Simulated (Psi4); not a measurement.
**C2H4O (SMILES CC=O) at 5 levels**

Aim: a comparison of 5 runs (HF/STO-3G, HF/3-21G, PBE/3-21G, B3LYP/6-31G*, PBE0/def2-SVP) of C2H4O. 

The calculation is run with Psi4 1.11.

**What is known from experiment.**

Acetaldehyde has been measured as a gas and as a molecule held in cold ices. Rotational constants have been determined for the doubly deuterated species CHD₂CHO in its ground vibrational state, by millimetre and submillimetre spectroscopy of low-pressure gas at room temperature. For the Out configuration, of $C_1$ symmetry, $A = 45141.6390(39)$, $B = 9176.20044(90)$ and $C = 8187.14615(81)$ MHz; for the higher-energy In configuration, of $C_s$ symmetry, $A = 47940.4115(57)$, $B = 8778.6906(14)$ and $C = 8175.0645(13)$ MHz [1].

In the singly deuterated species CH₂DCHO, the Out configuration lies above the In configuration by $15.55866(4)$ cm$^{-1}$, a value quoted from earlier work [1]. This is purely a difference in zero-point energy: a static calculation gives the two configurations the same energy.

The infrared bands come from ices, so the surroundings may shift them from their gas-phase positions. The C=O stretch lies at $1732.2$ cm$^{-1}$ in CO ice at 15 K [2], and at $1728$ cm$^{-1}$ for acetaldehyde formed in ultraviolet-irradiated CO:CH₄ ice, where a contribution from formaldehyde was assumed to be absent because none was seen on desorption [4]. In CH₃CH¹⁸O, formed in a reactive ice at 10 K, it lies at $1677$ cm$^{-1}$ [3], mainly because of the heavier oxygen.

The band of the symmetric CH₃ deformation mixed with CH wagging is at $1349.4$ cm$^{-1}$ in CO ice at 15 K [2]. In CH₃CH¹⁸O the CH₃ deformation is at $1351$ cm$^{-1}$ and the C–C stretch at $1133$ cm$^{-1}$, both within 1 cm$^{-1}$ of their positions in the main isotopologue [3].

In photoionisation mass spectrometry of the gas formed during CO₂ hydrogenation over activated CuFeO₂, the signal at $m/z = 44$ has an inflection at a photon energy of $10.25$ eV, assigned to acetaldehyde after other species of that mass were excluded [5]. The inflection served to identify the molecule and is not a precise ionisation energy.

Sources

[1] "Millimetre and sub-millimetre spectroscopy of doubly deuterated acetaldehyde (CHD2CHO) and first detection towards IRAS 16293-2422" (2023, arXiv:2301.06315)
[2] "Infrared spectra of complex organic molecules in astronomically relevant ice matrices. I. Acetaldehyde, ethanol, and dimethyl ether" (2017, arXiv:1712.04796)
[3] "Formation of complex molecules in translucent clouds: Acetaldehyde, vinyl alcohol, ketene, and ethanol via nonenergetic processing of C2H2 ice" (2020, arXiv:2002.06971)
[4] "Formation of NH2CHO and CH3CHO upon UV photoprocessing of interstellar ice analogs" (2020, arXiv:2004.01151)
[5] "Ambient-pressure hydrogenation of CO2 into long-chain olefins" (2022, doi:10.1038/s41467-022-29971-5)

The runs below aren't set against these values.

## Step 1: The system as given

The species is C2H4O (7 atoms), meant as a singlet with charge 0. SMILES: `CC=O`. Geometry: relaxed at GFN2-xTB.

Bond lengths: C1–C2 1.499 Å, C2–O3 1.198 Å, C1–H4 1.089 Å, C1–H5 1.089 Å, C1–H6 1.085 Å, C2–H7 1.108 Å. Angles: C1–C2–O3 124.8°, C1–C2–H7 114.6°, O3–C2–H7 120.6°, C2–C1–H4 108.9°, C2–C1–H5 109.3°, C2–C1–H6 111.9°, H4–C1–H5 107.0°, H4–C1–H6 109.7°, H5–C1–H6 110.0°.

## Step 2: A single-point energy at HF/STO-3G (run 1)

Contents of calc.in:

```
memory 1600 mb

molecule geom {
  0 1
  C
  C 1 R2
  O 2 R3 1 A3
  H 1 R4 2 A4 3 D4
  H 1 R5 4 A5 2 D5
  H 1 R6 5 A6 4 D6
  H 2 R7 3 A7 1 D7

  R2 = 1.498948
  R3 = 1.197952
  A3 = 124.8483
  R4 = 1.089343
  A4 = 108.90742
  D4 = 61.7023
  R5 = 1.088893
  A5 = 106.95865
  D5 = 117.98179
  R6 = 1.084723
  A6 = 109.98673
  D6 = -119.02333
  R7 = 1.108406
  A7 = 120.59687
  D7 = 179.88304
  symmetry c1
}

set puream true
set e_convergence 1e-09
set d_convergence 1e-08
set scf_type pk

result, w = energy("hf/STO-3G", return_wfn=True)
oeprop(w, "DIPOLE", "WIBERG_LOWDIN_INDICES", "MAYER_INDICES")
```

Command:

```bash
$ psi4 -n 1 calc.in calc.out
```

calc.out:

```text
[...]
  Running in c1 symmetry.
[...]
  Nuclear repulsion =   70.053335559390874
[...]
  Multiplicity = 1
[...]
  Nalpha       = 12
  Nbeta        = 12
[...]
    Number of basis functions: 19
[...]
   @RHF iter   1:  -150.81625304820670   -2.08062e+00   2.19577e-02 ADIIS/DIIS
[...]
   @RHF iter  12:  -150.94175266404471   -1.42109e-13   1.71691e-09 DIIS
[...]
    Orbital Energies [Eh]
    ---------------------
    Doubly Occupied:
       1A    -20.292209     2A    -11.125695     3A    -11.054733
       4A     -1.341745     5A     -0.967351     6A     -0.743812
       7A     -0.616213     8A     -0.563652     9A     -0.550583
      10A     -0.503929    11A     -0.420264    12A     -0.335478
[...]
  @RHF Final Energy:  -150.94175266404471
   => Energetics <=
    Nuclear Repulsion Energy =             70.0533355593908738
    One-Electron Energy =                -344.9588480670112745
    Two-Electron Energy =                 123.9637598435756871
    Total Energy =                       -150.9417526640447136
[...]
 Multipole Moments:
 ------------------------------------------------------------------------------------
     Multipole            Electronic (a.u.)      Nuclear  (a.u.)        Total (a.u.)
 ------------------------------------------------------------------------------------
 L = 1.  Multiply by 2.5417464519 to convert [e a0] to [Debye]
 Dipole X            :          0.0093173           -0.0124918           -0.0031744
 Dipole Y            :         -1.6470429            2.1300078            0.4829649
 Dipole Z            :          3.3044328           -3.7848481           -0.4804153
 Magnitude           :                                                    0.6812225
[...]
```

Run time: 1.5 s. Hardware: 1 thread of AMD EPYC 7R13 (Zen 3), shared host; peak memory 0.18 GiB.

## Step 3: The energy at HF/3-21G (run 2)

Contents of calc.in:

```
memory 1600 mb

molecule {
  0 1
  C     -0.508020     0.328100    -0.228290
  C      0.673160    -0.419700     0.312500
  O      1.208210    -1.341800    -0.233890
  H     -1.346990    -0.359890    -0.325590
  H     -0.276690     0.690390    -1.228750
  H     -0.789060     1.158230     0.410870
  H      1.039390    -0.055330     1.293150
  symmetry c1
  no_reorient
  no_com
}

set globals {
  basis         3-21G
  reference     rhf
  puream        true
  e_convergence 1e-09
  d_convergence 1e-08
  scf_type      pk
}

result, w = energy('scf', return_wfn=True)
oeprop(w, 'LOWDIN_CHARGES', 'WIBERG_LOWDIN_INDICES', 'MULLIKEN_CHARGES')
```

Command:

```bash
$ psi4 -i calc.in -o calc.out -n 1
```

calc.out:

```text
[...]
  Running in c1 symmetry.
[...]
  Nuclear repulsion =   70.053335368730131
[...]
  Multiplicity = 1
[...]
  Nalpha       = 12
  Nbeta        = 12
[...]
    Number of basis functions: 35
[...]
   @RHF iter   1:  -151.96507695771459   -6.71919e-01   1.17975e-02 DIIS/ADIIS
[...]
   @RHF iter  11:  -152.05273479127692   -2.95586e-12   5.59637e-09 DIIS
[...]
    Orbital Energies [Eh]
    ---------------------
    Doubly Occupied:
       1A    -20.464714     2A    -11.280683     3A    -11.179461
       4A     -1.415643     5A     -1.023448     6A     -0.796383
       7A     -0.675164     8A     -0.621775     9A     -0.607466
      10A     -0.559693    11A     -0.495540    12A     -0.412121
[...]
  @RHF Final Energy:  -152.05273479127692
   => Energetics <=
    Nuclear Repulsion Energy =             70.0533353687301314
    One-Electron Energy =                -345.1479599251442210
    Two-Electron Energy =                 123.0418897651371708
    Total Energy =                       -152.0527347912769187
[...]
 Multipole Moments:
 ------------------------------------------------------------------------------------
     Multipole            Electronic (a.u.)      Nuclear  (a.u.)        Total (a.u.)
 ------------------------------------------------------------------------------------
 L = 1.  Multiply by 2.5417464519 to convert [e a0] to [Debye]
 Dipole X            :        -18.1806576           17.5426489           -0.6380087
 Dipole Y            :         19.4785803          -18.6149362            0.8636442
 Dipole Z            :          2.6446242           -2.2982471            0.3463771
 Magnitude           :                                                    1.1282347
[...]
  Mulliken Charges: (a.u.)
   Center  Symbol    Alpha    Beta     Spin     Total
       1     C     3.36287  3.36287  0.00000 -0.72573
       2     C     2.82956  2.82956  0.00000  0.34088
       3     O     4.25980  4.25980  0.00000 -0.51961
       4     H     0.37319  0.37319  0.00000  0.25363
       5     H     0.37299  0.37299  0.00000  0.25402
       6     H     0.39110  0.39110  0.00000  0.21780
       7     H     0.41049  0.41049  0.00000  0.17902
   Total alpha = 12.00000, Total beta = 12.00000, Total charge =  0.00000
  Lowdin Charges: (a.u.)
[...]
```

Run time: 1.5 s. Hardware: 1 thread of AMD EPYC 7R13 (Zen 3), shared host; peak memory 0.18 GiB.

## Step 4: A single-point energy at PBE/3-21G (run 3)

Contents of job.dat:

```
memory 1600 MB

molecule system {
  0 1
  C
  C 1 1.498948
  O 2 1.197952 1 124.8483
  H 1 1.089343 2 108.90742 3 61.7023
  H 1 1.088893 4 106.95865 2 117.98179
  H 1 1.084723 5 109.98673 4 -119.02333
  H 2 1.108406 3 120.59687 1 179.88304
  symmetry c1
}

set basis 3-21G
set puream true
set e_convergence 1e-09
set d_convergence 1e-08
set scf_type pk
set dft_radial_points 99
set dft_spherical_points 590

e, wfn = energy('pbe', return_wfn=True)
oeprop(wfn, 'DIPOLE', 'LOWDIN_CHARGES', 'QUADRUPOLE')
```

Command:

```bash
$ psi4 -i job.dat -o job.out -n 1
```

job.out:

```text
[...]
  Running in c1 symmetry.
[...]
  Nuclear repulsion =   70.053335559390874
[...]
  Multiplicity = 1
[...]
  Nalpha       = 12
  Nbeta        = 12
[...]
    Number of basis functions: 35
[...]
   @RKS iter   1:  -152.59919382215671   -1.94517e-01   1.83539e-02 ADIIS/DIIS
[...]
   @RKS iter  10:  -152.78431409426304   -1.46628e-10   7.88341e-09 DIIS
[...]
    Orbital Energies [Eh]
    ---------------------
    Doubly Occupied:
       1A    -18.662698     2A     -9.919194     3A     -9.836354
       4A     -0.982524     5A     -0.684753     6A     -0.516110
       7A     -0.425435     8A     -0.402271     9A     -0.374752
      10A     -0.342260    11A     -0.321730    12A     -0.193649
[...]
  @RKS Final Energy:  -152.78431409426304
   => Energetics <=
    Nuclear Repulsion Energy =             70.0533355593908738
    One-Electron Energy =                -345.5891542718009646
    Two-Electron Energy =                 143.4096709515422390
    DFT Exchange-Correlation Energy =     -20.6581663333951759
    Empirical Dispersion Energy =           0.0000000000000000
    VV10 Nonlocal Energy =                  0.0000000000000000
    Total Energy =                       -152.7843140942630384
[...]
 Multipole Moments:
 ------------------------------------------------------------------------------------
     Multipole            Electronic (a.u.)      Nuclear  (a.u.)        Total (a.u.)
 ------------------------------------------------------------------------------------
 L = 1.  Multiply by 2.5417464519 to convert [e a0] to [Debye]
 Dipole X            :          0.0033677           -0.0124918           -0.0091241
 Dipole Y            :         -1.5979089            2.1300078            0.5320989
 Dipole Z            :          3.0963374           -3.7848481           -0.6885106
 Magnitude           :                                                    0.8702065
 L = 2.  Multiply by 1.3450342976 to convert [e a0^2] to [Debye ang]
 Quadrupole XX       :        -18.5529542            5.4709093          -13.0820450
 Quadrupole XY       :          0.0157928           -0.0209527           -0.0051600
[...]
```

It took 7.2 s on 1 thread of AMD EPYC 7R13 (Zen 3), shared host; peak memory 0.58 GiB.

Run 4 isn't shown in full; the table further down has it.

## Step 5: Energy and forces at PBE0/def2-SVP (run 5)

Contents of c2h4o.inp:

```
memory 1.6 GB

molecule {
  0 1
  C     -0.96001867     0.62001914    -0.43140558
  C      1.27208804    -0.79311805     0.59053941
  O      2.28318600    -2.53563451    -0.44198804
  H     -2.54544219    -0.68009353    -0.61527593
  H     -0.52286832     1.30464802    -2.32200098
  H     -1.49110730     2.18873749     0.77643177
  H      1.96416244    -0.10455855     2.44369934
  units bohr
  symmetry c1
}

set basis def2-SVP
set puream true
set e_convergence 1e-09
set d_convergence 1e-08
set scf_type pk
set dft_radial_points 99
set dft_spherical_points 590

result, w = gradient('pbe0', return_wfn=True)
oeprop(w, 'QUADRUPOLE', 'MULLIKEN_CHARGES', 'DIPOLE', title='PBE0')
```

Command:

```bash
$ psi4 -i c2h4o.inp -o c2h4o.out -n 1
```

c2h4o.out:

```text
[...]
  Running in c1 symmetry.
[...]
  Nuclear repulsion =   70.053335441006951
[...]
  Multiplicity = 1
[...]
  Nalpha       = 12
  Nbeta        = 12
[...]
    Number of basis functions: 62
[...]
   @RKS iter   1:  -153.34994987629955   -3.06457e-01   9.95917e-03 DIIS/ADIIS
[...]
   @RKS iter  11:  -153.53453742101996   -1.30740e-12   2.76066e-09 DIIS
[...]
    Orbital Energies [Eh]
    ---------------------
    Doubly Occupied:
       1A    -19.209093     2A    -10.322943     3A    -10.241480
       4A     -1.070478     5A     -0.771743     6A     -0.593301
       7A     -0.495717     8A     -0.462905     9A     -0.453840
      10A     -0.412990    11A     -0.379471    12A     -0.268921
[...]
  @RKS Final Energy:  -153.53453742101996
   => Energetics <=
    Nuclear Repulsion Energy =             70.0533354410069506
    One-Electron Energy =                -346.5827336185988088
    Two-Electron Energy =                 138.7199841277813164
    DFT Exchange-Correlation Energy =     -15.7251233712094063
    Empirical Dispersion Energy =           0.0000000000000000
    VV10 Nonlocal Energy =                  0.0000000000000000
    Total Energy =                       -153.5345374210199623
[...]
  -Total Gradient:
     Atom            X                  Y                   Z
    ------   -----------------  -----------------  -----------------
       1       -0.004950703881     0.004590519794     0.000369251788
       2        0.002208427782    -0.002342701032     0.000154386553
       3       -0.001561830306     0.004364423537     0.004036959118
       4        0.006997852327     0.004772316898     0.000828533572
       5       -0.001147413524    -0.002924559660     0.007800857563
       6        0.002771795431    -0.006964462675    -0.004958181154
       7       -0.004316184227    -0.001495597735    -0.008229201190
[...]
 Multipole Moments:
 ------------------------------------------------------------------------------------
     Multipole            Electronic (a.u.)      Nuclear  (a.u.)        Total (a.u.)
 ------------------------------------------------------------------------------------
 L = 1.  Multiply by 2.5417464519 to convert [e a0] to [Debye]
 Dipole X            :          2.3882405           -2.9807422           -0.5925017
 Dipole Y            :         -2.3792415            3.1382027            0.7589612
 Dipole Z            :         -0.0936096            0.3591991            0.2655895
 Magnitude           :                                                    0.9988084
 L = 2.  Multiply by 1.3450342976 to convert [e a0^2] to [Debye ang]
 Quadrupole XX       :        -71.1822144           57.3240841          -13.8581304
 Quadrupole XY       :         46.2066941          -45.1427970            1.0638971
[...]
  Mulliken Charges: (a.u.)
   Center  Symbol    Alpha    Beta     Spin     Total
       1     C     3.04604  3.04604  0.00000 -0.09208
       2     C     2.95401  2.95401  0.00000  0.09199
       3     O     4.11148  4.11148  0.00000 -0.22297
       4     H     0.45973  0.45973  0.00000  0.08054
       5     H     0.46044  0.46044  0.00000  0.07912
       6     H     0.47658  0.47658  0.00000  0.04684
       7     H     0.49172  0.49172  0.00000  0.01656
   Total alpha = 12.00000, Total beta = 12.00000, Total charge = -0.00000
    Psi4 run time: 0:00:10.29
```

Wall time 12 s (1 thread of AMD EPYC 7R13 (Zen 3), shared host); peak memory 0.89 GiB.

## Step 6: Overview of the runs

```csv
run,level,integration grid,task,energy (Eh),dipole moment (D),HOMO energy (eV),LUMO energy (eV),wall time
1,HF/STO-3G,–,energy,-150.941753,1.73,-9.13,8.06,1.5 s
2,HF/3-21G,–,energy,-152.052735,2.87,-11.21,4.27,1.5 s
3,PBE/3-21G,99 radial × 590 angular,energy,-152.784314,2.21,-5.27,-1.38,7.2 s
4,B3LYP/6-31G* (spherical functions),99 radial × 590 angular,energy,-153.824704,2.50,-6.91,-0.63,8.1 s
5,PBE0/def2-SVP,99 radial × 590 angular,gradient,-153.534537,2.54,-7.32,-0.57,12 s
```

## Step 7: Results

| quantity | value |
| --- | --- |
| run 5: total energy | -153.53454 Eh |
| run 5: dipole moment | 2.54 D |
| run 5: HOMO energy | -7.32 eV |
| run 5: LUMO energy | -0.57 eV |
| run 5: HOMO–LUMO gap | 6.75 eV |
| run 5: largest force on an atom | 0.484 eV/Å |

The dipole moment (its size) runs from 1.73 D (HF/STO-3G) to 2.87 D (HF/3-21G). The HOMO–LUMO gap runs from 3.89 eV (PBE/3-21G) to 17.19 eV (HF/STO-3G). The two ends differ in method and basis. Totals of different functionals can't be ranked against each other. In run 1 the basis is minimal, so the values are rough. All runs together took 30 s, the longest 12 s.
